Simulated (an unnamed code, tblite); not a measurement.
# The cluster NbS₂+: one state, many levels

Aim: run the singlet of the cluster NbS₂+ at one geometry on many levels, and compare frontier levels, spin and run time.

Computed with the unnamed code, Gaussian basis. Level: as each input shows.

The runs, in order: GFN1-xTB, GFN2-xTB, PBE-D4/def2-TZVP, r2SCAN-D4/def2-TZVP, revPBE-D4/def2-TZVP, ωB97X-V/def2-TZVP, HF/def2-TZVP, HSE06-D4/def2-TZVP, LDA/def2-TZVP, PBE-D4/def2-SVP, PBE0-D4/def2-SVP, CCSD(T)/def2-TZVPP, MP2/def2-TZVP.

6 further runs of the same task are left out: 1 that didn't finish, 5 set aside as unsound or not needed. Runs told in other sessions of the task aren't counted.

## Step 1: The structure

The singlet was relaxed beforehand with r2SCAN-D4/def2-TZVP. At that level it is the lowest of the isomers that a small search found.

3 atoms, charge 1, spin multiplicity 1.

Bond lengths: Nb1–S2 2.235 Å, Nb1–S3 2.235 Å, S2–S3 2.060 Å. Angles: S2–Nb1–S3 54.9°, Nb1–S2–S3 62.6°, Nb1–S3–S2 62.6°.

Nb takes a core potential in the def2 sets. No spin-orbit coupling is included. The ion is computed in the gas phase, without counter-ions or solvent.

PBE0-D4/def2-TZVP was run before; its log isn't repeated, and its numbers join the tables.

## Step 2: GFN1-xTB

Tight binding, by tblite at 300 K electronic temperature and without a spin-polarisation term:

```python
tblite.interface.Calculator('GFN1-xTB', numbers, positions, charge=1, uhf=0).singlepoint()
```

Energy -239.5532 eV, HOMO -15.06 eV, LUMO -14.82 eV.

## Step 3: GFN2-xTB

Tight binding, by tblite at 300 K electronic temperature and without a spin-polarisation term:

```python
tblite.interface.Calculator('GFN2-xTB', numbers, positions, charge=1, uhf=0).singlepoint()
```

Energy -213.3022 eV, HOMO -16.75 eV, LUMO -16.07 eV.

## Step 4: PBE-D4/def2-TZVP

start.molden holds the orbitals of an earlier run on this state, given as this run's starting guess.

in.yaml

```yaml
crystal:
  periodic: [false, false, false]
  atoms:
    - {symbol: Nb, position_ang: [-0.044405, -0.955940, 0.912563]}
    - {symbol: S, position_ang: [-0.301374, 1.161006, 0.243478]}
    - {symbol: S, position_ang: [0.345789, -0.205066, -1.156041]}
basis:
  gaussian: {orbitals: def2-TZVP, initial_orbitals: start.molden}
total_charge: 1
hamiltonian: {xc: pbe, dispersion: d4}
scf: {omitted_lower_state_checks: [starts]}
output: {orbitals: {seedname: orbitals}}
```

Started as:

```console
$ dft run in.yaml --threads 4 --pin off --events-out ev --progress --plain --max-ram 3916MiB
```

Log:

```text
Functional definition: PBE
  name "PBE"
  cite "Perdew, Burke & Ernzerhof, Phys. Rev. Lett. 77, 3865 (1996) doi:10.1103/PhysRevLett.77.3865"
  parent pbe
  parameter kappa = 0.804
  parameter beta = 0.06672455060314922
  exchange = pbe_x(kappa = kappa, mu = beta*pi^2/3)
  correlation = pbe_c(beta = beta)
these checks for a lower state are left out or cut short: starts
840 factors; their error is unknown
mean field evaluation 1: about -23204.8248 eV, gradient 1.1e1 eV
mean field evaluation 2: about -23204.9372 eV, gradient 2.1e-1 eV
mean field evaluation 4: about -23204.9307 eV, gradient 4.9e-2 eV
mean field -23204.93072841 eV, -852.7654754020 hartree, gradient 1.8e-5 eV, S^2 0.000000; 0 other end points of the search recorded, 0 dependent functions left out
reference -23204.93077277 eV, -852.7654770324 hartree; 22, 22 occupied and 92, 92 virtual orbitals, 840 factors
Total energy: -23205.05091906 eV, -852.7698923271 hartree
Checks for a lower state left out: starts
```

It took 0.86 s on 4 threads of Intel Xeon Platinum 8488C, shared host.

HOMO -9.26 eV, LUMO -9.61 eV. Doubts: an empty level lies below a filled one.

## Step 5: r2SCAN-D4/def2-TZVP

in.yaml: that of step 4 with these lines changed.

```diff
@@ -9,3 +9,3 @@
 total_charge: 1
-hamiltonian: {xc: pbe, dispersion: d4}
+hamiltonian: {xc: r2scan, dispersion: d4}
 scf: {omitted_lower_state_checks: [starts]}
```

The command is unchanged.

Log:

```text
Functional definition: r2SCAN
  name "r2SCAN"
  cite "Furness, Kaplan, Ning, Perdew & Sun, J. Phys. Chem. Lett. 11, 8208 (2020) doi:10.1021/acs.jpclett.0c02405"
  cite "Furness, Kaplan, Ning, Perdew & Sun, J. Phys. Chem. Lett. 11, 9248 (2020) doi:10.1021/acs.jpclett.0c03077"
  parent r2scan
  parameter k0 = 0.174
  parameter k1 = 0.065
  parameter a1 = 4.9479
  exchange = r2scan_x(k0 = k0, k1 = k1, a1 = a1)
  correlation = r2scan_c
these checks for a lower state are left out or cut short: starts
840 factors; their error is unknown
mean field evaluation 1: about -23212.4689 eV, gradient 7.8e0 eV
mean field evaluation 2: about -23212.5210 eV, gradient 1.8e-1 eV
mean field evaluation 4: about -23212.5115 eV, gradient 1.0e-1 eV
mean field evaluation 8: about -23212.5116 eV, gradient 1.4e-5 eV
mean field -23212.51160124 eV, -853.0440673402 hartree, gradient 1.4e-5 eV, S^2 0.000000; 0 other end points of the search recorded, 0 dependent functions left out
reference -23212.51161604 eV, -853.0440678840 hartree; 22, 22 occupied and 92, 92 virtual orbitals, 840 factors
Total energy: -23212.53319163 eV, -853.0448607724 hartree
Checks for a lower state left out: starts
```

Wall time 2.2 s (4 threads of Intel Xeon Platinum 8488C, shared host).

HOMO -9.49 eV, LUMO -9.54 eV. Doubts: an empty level lies below a filled one.

## Step 6: revPBE-D4/def2-TZVP

in.yaml: that of step 5 with these lines changed.

```diff
@@ -9,3 +9,3 @@
 total_charge: 1
-hamiltonian: {xc: r2scan, dispersion: d4}
+hamiltonian: {xc: {name: revPBE}, dispersion: d4}
 scf: {omitted_lower_state_checks: [starts]}
```

The command is unchanged.

Log:

```text
Functional definition: revPBE
  name "revPBE"
  cite "Zhang & Yang, Phys. Rev. Lett. 80, 890 (1998) doi:10.1103/PhysRevLett.80.890"
  cite "Perdew, Burke & Ernzerhof, Phys. Rev. Lett. 77, 3865 (1996) doi:10.1103/PhysRevLett.77.3865"
  parameter kappa = 1.245
  parameter beta = 0.06672455060314922
  exchange = pbe_x(kappa = kappa, mu = beta*pi^2/3)
  correlation = pbe_c(beta = beta)
these checks for a lower state are left out or cut short: starts
840 factors; their error is unknown
mean field evaluation 1: about -23210.9644 eV, gradient 9.5e0 eV
mean field evaluation 2: about -23211.0545 eV, gradient 1.7e-1 eV
mean field evaluation 4: about -23211.0476 eV, gradient 6.1e-3 eV
mean field evaluation 8: about -23211.0476 eV, gradient 1.3e-5 eV
mean field -23211.04763540 eV, -852.9902675876 hartree, gradient 1.3e-5 eV, S^2 0.000000; 0 other end points of the search recorded, 0 dependent functions left out
reference -23211.04769067 eV, -852.9902696190 hartree; 22, 22 occupied and 92, 92 virtual orbitals, 840 factors
Total energy: -23211.31951035 eV, -853.0002588079 hartree
Checks for a lower state left out: starts
```

It took 0.9 s on 4 threads of Intel Xeon Platinum 8488C, shared host.

Report: HOMO -9.22 eV, LUMO -9.51 eV. Doubts: an empty level lies below a filled one.

## Step 7: ωB97X-V/def2-TZVP

in.yaml: that of step 6 with these lines changed.

```diff
@@ -9,3 +9,3 @@
 total_charge: 1
-hamiltonian: {xc: {name: revPBE}, dispersion: d4}
+hamiltonian: {xc: {name: wB97X-V}}
 scf: {omitted_lower_state_checks: [starts]}
```

The command is unchanged.

Log:

```text
Functional definition: wB97X-V
  name "wB97X-V"
  cite "Mardirossian & Head-Gordon, Phys. Chem. Chem. Phys. 16, 9904 (2014) doi:10.1039/C3CP54374A"
  cite "Becke, J. Chem. Phys. 107, 8554 (1997) doi:10.1063/1.475007"
  cite "Vydrov & Van Voorhis, J. Chem. Phys. 133, 244103 (2010) doi:10.1063/1.3521275"
  parameter omega = 0.3/bohr
  parameter cx = 0.167
  parameter cx1 = 0.603
  parameter cx2 = 1.194
  parameter css0 = 0.556
  parameter css1 = -0.257
  parameter cos0 = 1.219
  parameter cos1 = -1.850
  parameter b = 6.0
  parameter c = 0.01
  exchange = spin_sum(e_x_unif_sr(omega)*poly(b97_u_x, 1 - cx, cx1, cx2)) + cx*exact_x_sr(omega) + exact_x_lr(omega)
  correlation = spin_sum(e_c_pw_same_spin*poly(b97_u_same, css0, css1))
      + integral(e_c_pw_opposite_spin*poly(b97_u_opposite, cos0, cos1)) + vv10(b, c)
these checks for a lower state are left out or cut short: starts
884 factors; their error is unknown
176 factors; integrals over basis functions are off by at most 3.6e-5 eV
mean field evaluation 1: about -23208.5440 eV, gradient 3.9e0 eV
mean field evaluation 2: about -23208.6230 eV, gradient 1.6e-1 eV
mean field evaluation 4: about -23208.6644 eV, gradient 8.1e-4 eV
mean field evaluation 8: about -23208.6644 eV, gradient 2.7e-5 eV
mean field -23208.66437154 eV, -852.9026842564 hartree, gradient 5.7e-5 eV, S^2 0.000000; 0 other end points of the search recorded, 0 dependent functions left out
reference -23208.66436954 eV, -852.9026841830 hartree; 22, 22 occupied and 92, 92 virtual orbitals, 884 factors
Total energy: -23208.66436954 eV, -852.9026841830 hartree
Checks for a lower state left out: starts
```

Wall time 8.5 s (4 threads of Intel Xeon Platinum 8488C, shared host).

Report: HOMO -13.20 eV, LUMO -6.32 eV.

## Step 8: HF/def2-TZVP

in.yaml: that of step 7 with these lines changed.

```diff
@@ -9,3 +9,3 @@
 total_charge: 1
-hamiltonian: {xc: {name: wB97X-V}}
+hamiltonian: {xc: hf}
 scf: {omitted_lower_state_checks: [starts]}
```

Same command.

Log:

```text
Functional definition: HF
  name "HF"
  cite "Fock, Z. Phys. 61, 126 (1930) doi:10.1007/BF01340294"
  parent pbe
  exchange = exact_x
  correlation = 0
these checks for a lower state are left out or cut short: starts
1093 factors; their error is unknown
mean field evaluation 1: about -23160.3960 eV, gradient 3.1e1 eV
mean field evaluation 2: about -23161.2429 eV, gradient 1.6e0 eV
mean field evaluation 4: about -23161.2821 eV, gradient 1.7e-3 eV
mean field evaluation 8: about -23161.5692 eV, gradient 1.4e-5 eV
mean field -23161.56919267 eV, -851.1719683553 hartree, gradient 4.1e-5 eV, S^2 0.000000; 0 other end points of the search recorded, 0 dependent functions left out
reference -23161.56919267 eV, -851.1719683553 hartree; 22, 22 occupied and 92, 92 virtual orbitals, 1093 factors
Total energy: -23161.56919267 eV, -851.1719683553 hartree
Checks for a lower state left out: starts
```

It took 1.1 s on 4 threads of Intel Xeon Platinum 8488C, shared host.

From the report: HOMO -13.83 eV, LUMO -5.34 eV.

## Step 9: HSE06-D4/def2-TZVP

in.yaml: that of step 8 with these lines changed.

```diff
@@ -9,3 +9,3 @@
 total_charge: 1
-hamiltonian: {xc: hf}
+hamiltonian: {xc: hse06, dispersion: d4}
 scf: {omitted_lower_state_checks: [starts]}
```

The command is unchanged.

Log:

```text
Functional definition: HSE06
  name "HSE06"
  cite "Heyd, Scuseria & Ernzerhof, J. Chem. Phys. 118, 8207 (2003) doi:10.1063/1.1564060"
  cite "Krukau, Vydrov, Izmaylov & Scuseria, J. Chem. Phys. 125, 224106 (2006) doi:10.1063/1.2404663"
  cite "Heyd & Scuseria, J. Chem. Phys. 120, 7274 (2004) doi:10.1063/1.1668634"
  cite "Ernzerhof & Perdew, J. Chem. Phys. 109, 3313 (1998) doi:10.1063/1.476928"
  cite "Perdew, Burke & Ernzerhof, Phys. Rev. Lett. 77, 3865 (1996) doi:10.1103/PhysRevLett.77.3865"
  parent pbe
  parameter a = 0.25
  parameter omega = 0.11/bohr
  # The whole range is PBE's own exchange, as in plane waves. The composition of these papers is wPBEh.
  exchange = pbe_x - a*pbe_x_sr(omega) + a*exact_x_sr(omega)
  correlation = pbe_c
these checks for a lower state are left out or cut short: starts
913 factors; their error is unknown
60 factors; integrals over basis functions are off by at most 4.4e-5 eV
mean field evaluation 1: about -23204.9894 eV, gradient 3.7e-1 eV
mean field evaluation 2: about -23204.9897 eV, gradient 3.6e-4 eV
mean field evaluation 4: about -23205.0554 eV, gradient 3.4e-5 eV
mean field -23205.05540319 eV, -852.7700571158 hartree, gradient 4.2e-5 eV, S^2 0.000000; 0 other end points of the search recorded, 0 dependent functions left out
reference -23205.05544533 eV, -852.7700586644 hartree; 22, 22 occupied and 92, 92 virtual orbitals, 913 factors
Total energy: -23205.15198516 eV, -852.7736064377 hartree
Checks for a lower state left out: starts
```

Run time: 1.1 s. Hardware: 4 threads of Intel Xeon Platinum 8488C, shared host.

From the report: HOMO -10.24 eV, LUMO -8.98 eV.

[end of part 1 of 2]
